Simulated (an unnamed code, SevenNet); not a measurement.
# 1T (CdI2-type) ZrS2: properties by level of theory

Reference values: lattice constant a 3.662 Å (measured, temperature not stated, no zero-point or thermal correction; as tabulated in Björkman (2014), arXiv:1406.2436); lattice parameter c 5.805 Å (measured, temperature not stated, zero-point anharmonic expansion removed (computed with revB86b-DF2); no thermal correction; as tabulated in Björkman (2014), arXiv:1406.2436).

```csv
level (code),lattice parameter a (Å),lattice parameter c (Å)
SevenNet-0,3.688,…
PBE-D3(BJ) (unnamed code),3.635,…
r²SCAN+rVV10 (unnamed code),…,5.859
LC-ωPBE (unnamed code),3.668,…
PBE0-D4 (unnamed code),3.646,5.817
```

Problem. Complete the blanks.

Solution. 
- SevenNet-0, lattice parameter c (Å): 6.701
- PBE-D3(BJ) (unnamed code), lattice parameter c (Å): 5.720
- r²SCAN+rVV10 (unnamed code), lattice parameter a (Å): 3.674
- LC-ωPBE (unnamed code), lattice parameter c (Å): 6.353

Differences from the reference values (errors of the level alone only where the reference is corrected to a static lattice):

| level | lattice constant a (%) | lattice parameter c (%) |
|---|---|---|
| SevenNet-0 | +0.71 | +15.4 |
| PBE-D3(BJ) | -0.74 | -1.46 |
| r²SCAN+rVV10 | +0.33 | +0.93 |
| LC-ωPBE | +0.16 | +9.44 |
| PBE0-D4 | -0.44 | +0.21 |

Nearest: lattice constant a, not ranked (reference at room or unstated temperature); lattice parameter c, not ranked (reference at room or unstated temperature).

Machine-learned potentials (SevenNet-0) are trained on DFT data: a solid inside that data is no test of them.

Caveats: the cell comes from a level without a dispersion term, which matters for the spacing of layers, chains or molecules (LC-ωPBE, and SevenNet-0, which was trained on PBE and PBE+U data without one). The unnamed code's density-functional and Hartree–Fock values are scalar-relativistic unless marked +SOC, with PAW data made under PBE.

Differences are worked out from the printed values.

The computed numbers hold no vibrational or temperature effects.
